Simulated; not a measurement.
# AlNaH (doublet): the correlation ladder at distance Al1–H3 = 1.321 Å, cc-pVDZ, part 2 of 2

Gaussian basis; cc-pVDZ, core rule «outside noble gas», up to 10 orbitals frozen. Earlier steps stand in the parts before.

### Step 8. CCSDT(Q) on UHF

in.yaml

```yaml
crystal:
  periodic: [false, false, false]
  atoms:
    - {symbol: Al, position_ang: [0.000000, -0.407422, 0.729636]}
    - {symbol: Na, position_ang: [0.000000, -0.249365, -2.241896]}
    - {symbol: H, position_ang: [0.000000, 0.656787, 1.512259]}
basis:
  gaussian: {orbitals: cc-pVDZ}
magnetization: {spin_polarized: true, initial_magnetization: 1}
correlation: {method: ccsdt_q, electrons: outside_noble_gas}
```

The run is started by

```
dft run in.yaml --threads 1 --pin off --events-out ev --progress --plain --max-ram 2393MiB
```

Output (excerpt; [...] marks lines left out):

```text
Functional definition: HF
  name "HF"
  cite "Fock, Z. Phys. 61, 126 (1930) doi:10.1007/BF01340294"
  parent pbe
[...]
751 factors; integrals over basis functions are off by at most 1.5e-7 eV
[...]
mean field -11001.06148836 eV, -404.2815529098 hartree, gradient 1.9e-6 eV, S^2 0.842526; 18 other end points of the search recorded, 0 dependent functions left out
determinant -11001.06148836 eV, -404.2815529098 hartree, with singles and doubles -11003.20301111 eV, -404.3602524193 hartree
determinant -11000.46990738 eV, -404.2598127099 hartree, with singles and doubles -11002.60813390 eV, -404.3383910853 hartree
determinant -10999.80514053 eV, -404.2353829789 hartree, with singles and doubles -11001.95556607 eV, -404.3144096597 hartree
determinant -10998.90675163 eV, -404.2023677958 hartree, with singles and doubles -11001.11448077 eV, -404.2835003452 hartree
[...]
determinant -10998.84331425 eV, -404.2000365148 hartree, with singles and doubles -11000.77192318 eV, -404.2709115860 hartree
determinant -10998.05845993 eV, -404.1711936507 hartree, with singles and doubles -11000.08169804 eV, -404.2455462798 hartree
determinant -10997.74027570 eV, -404.1595005958 hartree, with singles and doubles -10999.68733025 eV, -404.2310535310 hartree
10 core orbitals not correlated: weight in the atoms' cores, before any rotation towards them, 1.000 or more for the frozen orbitals, at most 0.000 for the correlated occupied ones
reference -11001.06148836 eV, -404.2815529098 hartree; 3, 2 occupied and 28, 29 virtual orbitals, 751 factors
second order -1.50199041 eV of doubles, -0.00000000 eV of singles
cycle   1  -1.89083490 eV  change   -3.9e-1 eV  update   7.5e-2
[...]
cycle  21  -2.20429083 eV  change   -1.5e-7 eV  update   3.4e-7
perturbative correction -0.00146717 eV, -0.0000539174 hartree
Total energy: -11003.26724635 eV, -404.3626130211 hartree
```

Run time: 8 s. Hardware: 1 thread of AMD EPYC 7B13, shared host.

From the report: ⟨S²⟩ of the determinant 0.843 (pure doublet: 0.75); correlation -2.2058 eV; T1 0.046; largest double amplitude 0.06.

### Step 9. CASSCF and MRCISD+Q, 3 electrons in 3 orbitals

in.yaml, as its differences from that of step 8:

```diff
@@ -8,3 +8,3 @@
   gaussian: {orbitals: cc-pVDZ}
-magnetization: {spin_polarized: true, initial_magnetization: 1}
-correlation: {method: ccsdt_q, electrons: outside_noble_gas}
+magnetization: {spin_polarized: false, initial_magnetization: 1}
+correlation: {method: fic_mrcisd_q, electrons: outside_noble_gas, active_space: {window: {electrons: 3, orbitals: 3}}}
```

Launched as before.

Output (excerpt; [...] marks lines left out):

```text
Functional definition: HF
  name "HF"
  cite "Fock, Z. Phys. 61, 126 (1930) doi:10.1007/BF01340294"
  parent pbe
[...]
391 factors; integrals over basis functions are off by at most 1.0e-3 eV
[...]
mean field -11000.90489399 eV, -404.2757981731 hartree, gradient 2.7e-6 eV, S^2 0.750000; 12 other end points of the search recorded, 0 dependent functions left out
reference -11000.90489399 eV, -404.2757981731 hartree; 13, 12 occupied and 28, 29 virtual orbitals, 391 factors
state -11001.30307490 eV, -404.2904310515 hartree
contracted CI cycle   1: correlation 0.00000000 eV, 0.0000000000 hartree, residual 8.68e0 eV
contracted CI cycle   2: correlation -1.70027848 eV, -0.0624840816 hartree, residual 1.64e0 eV
contracted CI cycle   3: correlation -1.79781900 eV, -0.0660686297 hartree, residual 6.26e-1 eV
contracted CI cycle   4: correlation -1.81330714 eV, -0.0666378084 hartree, residual 2.49e-1 eV
contracted CI cycle   5: correlation -1.81554703 eV, -0.0667201229 hartree, residual 1.01e-1 eV
contracted CI cycle   6: correlation -1.81597193 eV, -0.0667357374 hartree, residual 4.97e-2 eV
contracted CI cycle   7: correlation -1.81605709 eV, -0.0667388670 hartree, residual 2.05e-2 eV
contracted CI cycle   8: correlation -1.81607240 eV, -0.0667394299 hartree, residual 9.20e-3 eV
contracted CI cycle   9: correlation -1.81607563 eV, -0.0667395485 hartree, residual 4.08e-3 eV
contracted CI cycle  10: correlation -1.81607636 eV, -0.0667395752 hartree, residual 2.09e-3 eV
contracted CI cycle  11: correlation -1.81607654 eV, -0.0667395818 hartree, residual 1.03e-3 eV
contracted CI cycle  12: correlation -1.81607658 eV, -0.0667395833 hartree, residual 4.60e-4 eV
state -11001.30307490 eV, -404.2904310515 hartree; corrected -11003.25035114 eV, -404.3619921335 hartree
Total energy: -11003.25035114 eV, -404.3619921335 hartree
```

It took 2.9 s on 1 thread of AMD EPYC 7B13, shared host.

From the report: 9 determinants; active occupations 1.93, 1.00, 0.07.

### Step 10. CASSCF and NEVPT2, 3 electrons in 3 orbitals

in.yaml, as its differences from that of step 9:

```diff
@@ -9,2 +9,2 @@
 magnetization: {spin_polarized: false, initial_magnetization: 1}
-correlation: {method: fic_mrcisd_q, electrons: outside_noble_gas, active_space: {window: {electrons: 3, orbitals: 3}}}
+correlation: {method: sc_nevpt2, electrons: outside_noble_gas, active_space: {window: {electrons: 3, orbitals: 3}}}
```

Same command.

Output (excerpt; [...] marks lines left out):

```text
Functional definition: HF
  name "HF"
  cite "Fock, Z. Phys. 61, 126 (1930) doi:10.1007/BF01340294"
  parent pbe
[...]
391 factors; integrals over basis functions are off by at most 1.0e-3 eV
[...]
mean field -11000.90489399 eV, -404.2757981731 hartree, gradient 2.7e-6 eV, S^2 0.750000; 12 other end points of the search recorded, 0 dependent functions left out
reference -11000.90489399 eV, -404.2757981731 hartree; 13, 12 occupied and 28, 29 virtual orbitals, 391 factors
state -11001.30307490 eV, -404.2904310515 hartree
state -11001.30307490 eV, -404.2904310515 hartree; corrected -11002.57788634 eV, -404.3372795078 hartree
Total energy: -11002.57788634 eV, -404.3372795078 hartree
```

Wall time 2.6 s (1 thread of AMD EPYC 7B13, shared host).

From the report: 9 determinants; active occupations 1.93, 1.00, 0.07.

### Step 11. Full CI

in.yaml, as its differences from that of step 10:

```diff
@@ -9,2 +9,2 @@
 magnetization: {spin_polarized: false, initial_magnetization: 1}
-correlation: {method: sc_nevpt2, electrons: outside_noble_gas, active_space: {window: {electrons: 3, orbitals: 3}}}
+correlation: {method: fci, electrons: outside_noble_gas}
```

Launched as before.

Output (excerpt; [...] marks lines left out):

```text
Functional definition: HF
  name "HF"
  cite "Fock, Z. Phys. 61, 126 (1930) doi:10.1007/BF01340294"
  parent pbe
[...]
751 factors; integrals over basis functions are off by at most 1.5e-7 eV
[...]
mean field -11000.90494578 eV, -404.2758000763 hartree, gradient 4.2e-6 eV, S^2 0.750000; 12 other end points of the search recorded, 0 dependent functions left out
[...]
determinant -11000.90494578 eV, -404.2758000763 hartree, with singles and doubles -11003.20838750 eV, -404.3604499982 hartree
determinant -11000.32473712 eV, -404.2544778014 hartree, with singles and doubles -11002.64261291 eV, -404.3396581656 hartree
determinant -10997.44936092 eV, -404.1488096750 hartree, with singles and doubles -10999.84506545 eV, -404.2368501924 hartree
10 core orbitals not correlated: weight in the atoms' cores, before any rotation towards them, 1.000 or more for the frozen orbitals, at most 0.000 for the correlated occupied ones
reference -11000.90494578 eV, -404.2758000763 hartree; 3, 2 occupied and 28, 29 virtual orbitals, 751 factors
state -11003.26740694 eV, -404.3626189226 hartree
Total energy: -11003.26740694 eV, -404.3626189226 hartree
```

It took 10 s on 1 thread of AMD EPYC 7B13, shared host.

From the report: 1,050,918 determinants, symmetry A'.

### Step 12. How many determinants matter

Natural occupations of the FCI state about the gap (report; correlated orbitals 1 to 10): 1.956, 1.875, 0.978, 0.053, 0.039, 0.027, 0.014, 0.010, 0.010, 0.009. The count of effectively unpaired electrons, Σ n²(2 − n)², is 1.08; a single determinant of this spin has 1.

### Step 13. The ladder

The yardstick is full CI for this spin, exact in this basis with these frozen cores. Rows without a time come out of other runs: HF, MP2 and CCSD of CCSD(T), CCSDT of CCSDT(Q), CASSCF and MRCISD of the multireference runs.

Differences are taken before rounding.

```csv
method,energy from the lowest RHF (kJ/mol),from FCI (kJ/mol),time
RHF,0.0,+227.9,
UHF,-15.1,+212.8,
RMP2,-164.3,+63.6,
UMP2,-160.0,+67.9,
CISD,-213.1,+14.8,1.1 s
RCCSD,-221.0,+6.9,
UCCSD,-221.7,+6.2,
RCCSD(T),-226.0,+2.0,3.5 s
UCCSD(T),-226.0,+1.9,3.5 s
BCCD(T),-226.0,+2.0,3.6 s
RCCSDT,-227.8,+0.2,
UCCSDT,-227.8,+0.2,
RCCSDT(Q),-227.9,0.0,8 s
UCCSDT(Q),-227.9,0.0,8 s
CASSCF pair,-38.4,+189.5,
NEVPT2 pair,-161.4,+66.5,2.6 s
MRCISD pair,-213.6,+14.3,
MRCISD+Q pair,-226.3,+1.6,2.9 s
FCI,-227.9,0,10 s
```

Among the levels timed on like hardware and quicker than the yardstick, those that no quicker one beats, quickest first: CISD (1.1 s, +14.8 kJ/mol); MRCISD+Q pair (2.9 s, +1.6 kJ/mol); UCCSDT(Q) (8 s, 0.0 kJ/mol).

### Step 14. Results

This closing draws on all 2 parts.

```
                         quantity                                                                             value
         FCI below the RHF energy                                                                        -2.3625 eV
                    RMP2 from FCI                                                                      +63.6 kJ/mol
                    UMP2 from FCI                                                                      +67.9 kJ/mol
                   RCCSD from FCI                                                                       +6.9 kJ/mol
                RCCSD(T) from FCI                                                                       +2.0 kJ/mol
                UCCSD(T) from FCI                                                                       +1.9 kJ/mol
               RCCSDT(Q) from FCI                                                                        0.0 kJ/mol
               UCCSDT(Q) from FCI                                                                        0.0 kJ/mol
             NEVPT2 pair from FCI                                                                      +66.5 kJ/mol
           MRCISD+Q pair from FCI                                                                       +1.6 kJ/mol
levels within 1 kcal/mol (43 meV)  RCCSD(T), UCCSD(T), BCCD(T), RCCSDT, UCCSDT, RCCSDT(Q), UCCSDT(Q), MRCISD+Q pair
                    T1 diagnostic                                                                             0.034
   effectively unpaired electrons                                                                              1.08
```

What this shows: RCCSD(T) lands +2.0 kJ/mol from the yardstick (0.9 % of the correlation energy). One determinant dominates. Of the multireference levels listed MRCISD+Q pair comes nearest in total energy (+1.6 kJ/mol), which doesn't show that its space is the better one. These misses are within one basis, not against nature; the frozen cores of restricted and unrestricted runs differ, which can shift their rows.

UCCSDT(Q) reaches 0.0 kJ/mol from the reference in 8 s, where FCI took 10 s; the quickest level in the cost chart, CISD, takes 1.1 s and misses by 14.8 kJ/mol.
